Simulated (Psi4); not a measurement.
# C2H4O (acetaldehyde) at SVWN5/def2-SVPD

Aim: the vertical electron affinity of C2H4O (acetaldehyde) at SVWN5/def2-SVPD, from 2 runs. 

Program for the calculation: Psi4 1.11.

6 further runs of the same task are left out: 4 that didn't finish, 2 set aside as unsound or not needed. Runs told in other sessions of the task aren't counted.

**Measured values to compare with.**

From NIST CCCBDB, for the gas: dipole moment 2.69 D.

How close the calculation comes is told below.

**1. The structure to begin with**

The species is C2H4O (7 atoms), meant as a singlet with charge 0. SMILES: `CC=O`. Geometry: relaxed at PBE0-D4/def2-TZVP.

Bond lengths: C1–C2 1.494 Å, C2–O3 1.200 Å, C1–H4 1.095 Å, C1–H5 1.089 Å, C1–H6 1.095 Å, C2–H7 1.113 Å. Angles: C1–C2–O3 124.8°, C1–C2–H7 115.0°, O3–C2–H7 120.2°, C2–C1–H4 109.4°, C2–C1–H5 110.9°, C2–C1–H6 109.4°, H4–C1–H5 110.2°, H4–C1–H6 106.5°, H5–C1–H6 110.2°.

**2. Energy and forces at SVWN5/def2-SVPD**

c2h4o.xyz

```xyz
7
C2H4O
C     -0.499870     0.318980    -0.256180
C      0.667960    -0.423170     0.307880
O      1.559240    -0.892950    -0.343730
H     -1.426940    -0.181110     0.041630
H     -0.436060     0.378160    -1.341720
H     -0.535360     1.324010     0.176110
H      0.671030    -0.523920     1.416030
```

run.py

```python
import psi4

psi4.set_memory(2200000000)
psi4.set_num_threads(1)
psi4.set_output_file('c2h4o.out', False)

with open('c2h4o.xyz') as f:
    atoms = ''.join(f.readlines()[2:])
molecule = psi4.geometry('0 1\n' + atoms + 'symmetry c1\nno_reorient\nno_com')

options = {'basis': 'def2-SVPD', 'puream': True, 'e_convergence': 1e-09, 'd_convergence': 1e-08, 'scf_type': 'pk', 'dft_radial_points': 99, 'dft_spherical_points': 590}
psi4.set_options(options)

e, wfn = psi4.gradient('scf', dft_functional={"name": "SVWN5", "x_functionals": {"LDA_X": {}}, "c_functionals": {"LDA_C_VWN": {}}}, molecule=molecule, return_wfn=True)
psi4.oeprop(wfn, 'MAYER_INDICES', 'MULLIKEN_CHARGES', 'WIBERG_LOWDIN_INDICES')
print('gradient / Eh bohr^-1')
print(e.np.round(6))
print(f'energy = {wfn.energy():.10f} Eh')
```

Command:

```console
$ python run.py
```

c2h4o.out:

```text
[...]
  Running in c1 symmetry.
[...]
  Nuclear repulsion =   69.998184062907569
[...]
  Multiplicity = 1
[...]
  Nalpha       = 12
  Nbeta        = 12
[...]
    Number of basis functions: 95
[...]
   @RKS iter   1:  -152.10415048853093   -4.59086e-02   8.77721e-03 ADIIS/DIIS
[...]
   @RKS iter  11:  -152.44799873370266   -6.57394e-11   7.19275e-09 DIIS
[...]
    Orbital Energies [Eh]
    ---------------------
    Doubly Occupied:
       1A    -18.622469     2A     -9.883482     3A     -9.801775
       4A     -0.958972     5A     -0.683952     6A     -0.520877
       7A     -0.438098     8A     -0.414611     9A     -0.397580
      10A     -0.360114    11A     -0.343194    12A     -0.223230
[...]
  @RKS Final Energy:  -152.44799873370266
   => Energetics <=
    Nuclear Repulsion Energy =             69.9981840629075691
    One-Electron Energy =                -346.2474804569793605
    Two-Electron Energy =                 143.3302373506132597
    DFT Exchange-Correlation Energy =     -19.5289396902441226
    Empirical Dispersion Energy =           0.0000000000000000
    VV10 Nonlocal Energy =                  0.0000000000000000
    Total Energy =                       -152.4479987337026614
[...]
 Multipole Moments:
 ------------------------------------------------------------------------------------
     Multipole            Electronic (a.u.)      Nuclear  (a.u.)        Total (a.u.)
 ------------------------------------------------------------------------------------
 L = 1.  Multiply by 2.5417464519 to convert [e a0] to [Debye]
 Dipole X            :        -23.1372512           22.2139763           -0.9232750
 Dipole Y            :         13.3062075          -12.7964694            0.5097381
 Dipole Z            :          4.4747008           -4.0583569            0.4163439
 Magnitude           :                                                    1.1338482
[...]
  -Total Gradient:
     Atom            X                  Y                   Z
    ------   -----------------  -----------------  -----------------
       1       -0.011841430081     0.007408527967    -0.004356392625
       2        0.014095784197    -0.008847430255     0.005571349248
       3       -0.010951466543     0.005744506577     0.008322578096
       4        0.009146206010     0.004613083956    -0.003610609474
       5       -0.001201545746    -0.000304513609     0.011370117442
       6        0.000683497314    -0.009681874351    -0.004888096761
       7        0.000071714430     0.001065328547    -0.012400696803
[...]
  Mulliken Charges: (a.u.)
   Center  Symbol    Alpha    Beta     Spin     Total
       1     C     2.87566  2.87566  0.00000  0.24867
       2     C     3.01906  3.01906  0.00000 -0.03811
       3     O     4.10987  4.10987  0.00000 -0.21973
       4     H     0.45963  0.45963  0.00000  0.08075
       5     H     0.50676  0.50676  0.00000 -0.01351
       6     H     0.45963  0.45963  0.00000  0.08074
       7     H     0.56940  0.56940  0.00000 -0.13880
   Total alpha = 12.00000, Total beta = 12.00000, Total charge =  0.00000
  Mayer Bond Indices:
[...]
```

The script printed:

```text
gradient / Eh bohr^-1
[[-1.1841e-02  7.4090e-03 -4.3560e-03]
 [ 1.4096e-02 -8.8470e-03  5.5710e-03]
 [-1.0951e-02  5.7450e-03  8.3230e-03]
 [ 9.1460e-03  4.6130e-03 -3.6110e-03]
 [-1.2020e-03 -3.0500e-04  1.1370e-02]
 [ 6.8300e-04 -9.6820e-03 -4.8880e-03]
 [ 7.2000e-05  1.0650e-03 -1.2401e-02]]
energy = -152.4479987337 Eh
```

It took 17 s on 1 thread of Intel Xeon Platinum 8259CL at 2.50GHz (Skylake/Cascade Lake), shared host; peak memory 0.64 GiB.

**3. The doublet anion**

c2h4o.py

```python
import psi4

psi4.set_memory('2200 MB')
psi4.set_num_threads(1)
psi4.core.set_output_file('psi4.out', False)

mol = psi4.geometry("""
-1 2
C     -0.499870     0.318980    -0.256180
C      0.667960    -0.423170     0.307880
O      1.559240    -0.892950    -0.343730
H     -1.426940    -0.181110     0.041630
H     -0.436060     0.378160    -1.341720
H     -0.535360     1.324010     0.176110
H      0.671030    -0.523920     1.416030
symmetry c1
no_reorient
no_com
""")

psi4.set_options({
    'basis': 'def2-SVPD',
    'reference': 'uks',
    'puream': True,
    'e_convergence': 1e-09,
    'd_convergence': 1e-08,
    'scf_type': 'pk',
    'dft_radial_points': 99,
    'dft_spherical_points': 590,
    'maxiter': 100,
})

e = psi4.gradient('scf', dft_functional={"name": "SVWN5", "x_functionals": {"LDA_X": {}}, "c_functionals": {"LDA_C_VWN": {}}}, molecule=mol)
print('gradient / Eh bohr^-1')
print(e.np.round(6))
for k, v in sorted(psi4.core.scalar_variables().items()):
    print(f'{k:45s} {v:18.10f}')
```

Command:

```console
$ python c2h4o.py
```

psi4.out, cut to the lines that bear on the results:

```text
[...]
  Running in c1 symmetry.
[...]
  Nuclear repulsion =   69.998184062907569
[...]
  Multiplicity = 2
[...]
  Nalpha       = 13
  Nbeta        = 12
[...]
    Number of basis functions: 95
[...]
   @UKS iter   1:  -151.76760589456137    2.90636e-01   1.13049e-02 ADIIS/DIIS
[...]
   @UKS iter  43:  -152.39916977063834   -8.58051e-11   4.04858e-09 DIIS
[...]
   @S^2 Observed:                7.510359187E-01
[...]
  @UKS Final Energy:  -152.39916977063834
   => Energetics <=
    Nuclear Repulsion Energy =             69.9981840629075691
    One-Electron Energy =                -351.9173873463072368
    Two-Electron Energy =                 149.2903971986831948
    DFT Exchange-Correlation Energy =     -19.7703636859218683
    Empirical Dispersion Energy =           0.0000000000000000
    VV10 Nonlocal Energy =                  0.0000000000000000
    Total Energy =                       -152.3991697706383377
  UHF NO Occupations:
  HONO-2 :   11  A 1.9998730
  HONO-1 :   12  A 1.9998144
[...]
 Multipole Moments:
 ------------------------------------------------------------------------------------
     Multipole            Electronic (a.u.)      Nuclear  (a.u.)        Total (a.u.)
 ------------------------------------------------------------------------------------
 L = 1.  Multiply by 2.5417464519 to convert [e a0] to [Debye]
 Dipole X            :        -23.4086326           22.2139763           -1.1946563
 Dipole Y            :         13.1985650          -12.7964694            0.4020956
 Dipole Z            :          4.3092662           -4.0583569            0.2509092
 Magnitude           :                                                    1.2852393
[...]
  -Total Gradient:
     Atom            X                  Y                   Z
    ------   -----------------  -----------------  -----------------
       1       -0.005791850607     0.023821233010    -0.011397995541
       2        0.077047623779    -0.020183109074    -0.040844322637
       3       -0.083781153814     0.035268339546     0.059542717436
       4        0.007696352538    -0.001316878603     0.001776416811
       5       -0.000510883224    -0.000830856719     0.013642046358
       6        0.004736508451    -0.031125614203    -0.007610671515
       7        0.000606188038    -0.005635404571    -0.015099928077
[...]
```

On the terminal:

```text
gradient / Eh bohr^-1
[[-0.005792  0.023821 -0.011398]
 [ 0.077048 -0.020183 -0.040844]
 [-0.083781  0.035268  0.059543]
 [ 0.007696 -0.001317  0.001776]
 [-0.000511 -0.000831  0.013642]
 [ 0.004737 -0.031126 -0.007611]
 [ 0.000606 -0.005635 -0.0151  ]]
CURRENT ENERGY                                   -152.3991697706
CURRENT REFERENCE ENERGY                         -152.3991697706
DD SOLVATION ENERGY                                 0.0000000000
DFT FUNCTIONAL TOTAL ENERGY                      -152.3991697706
DFT TOTAL ENERGY                                 -152.3991697706
DFT VV10 ENERGY                                     0.0000000000
DFT XC ENERGY                                     -19.7703636859
GRID ELECTRONS ALPHA                               12.9999997699
GRID ELECTRONS BETA                                11.9999997365
GRID ELECTRONS TOTAL                               24.9999995065
NUCLEAR REPULSION ENERGY                           69.9981840629
ONE-ELECTRON ENERGY                              -351.9173873463
PCM POLARIZATION ENERGY                             0.0000000000
PE ENERGY                                           0.0000000000
SCF ITERATION ENERGY                             -152.3991697706
SCF ITERATIONS                                     43.0000000000
SCF TOTAL ENERGY                                 -152.3991697706
TWO-ELECTRON ENERGY                               149.2903971987
XC GRID RADIAL POINTS                              99.0000000000
XC GRID SPHERICAL POINTS                          590.0000000000
XC GRID TOTAL POINTS                           391125.0000000000
```

Run time: 71 s. Hardware: 1 thread of Intel Xeon Platinum 8259CL at 2.50GHz (Skylake/Cascade Lake), shared host; peak memory 0.64 GiB.

**4. Summary of results**

Level: SVWN5/def2-SVPD.

| quantity | value |
| --- | --- |
| singlet C2H4O: total energy | -152.44800 Eh |
| singlet C2H4O: dipole moment | 2.88 D |
| singlet C2H4O: HOMO energy | -6.07 eV |
| singlet C2H4O: LUMO energy | -2.24 eV |
| singlet C2H4O: HOMO–LUMO gap | 3.83 eV |
| singlet C2H4O: largest force on an atom | 0.902 eV/Å |
| doublet anion: total energy | -152.39917 Eh |
| doublet anion: HOMO energy (highest over α and β) | 4.09 eV |
| doublet anion: LUMO energy (lowest over α and β) | 4.18 eV |
| doublet anion: ⟨S²⟩ | 0.751 |
| doublet anion: largest force on an atom | 5.588 eV/Å |
| vertical electron affinity (to the doublet anion) | -1.329 eV |

The anion lies 1.33 eV (31 kcal/mol) above the neutral: the electron isn't bound at this level, and such a value depends on the basis. The largest force (singlet C2H4O) is 0.90 eV/Å: the shape isn't a stationary point for this species at this level. Mulliken charges (singlet C2H4O) run from -0.22 on O3 to +0.25 on C1; in a basis this large or diffuse they mean little. At SVWN5/def2-SVPD: Experiment gives 2.69 D for the dipole moment (NIST CCCBDB), so the computed value is 0.19 D (7 %) too high. The HOMO (doublet anion) lies at positive energy, 4.09 eV, from the functional's self-interaction, a short basis or an electron that isn't bound; only total energies against the neutral tell.
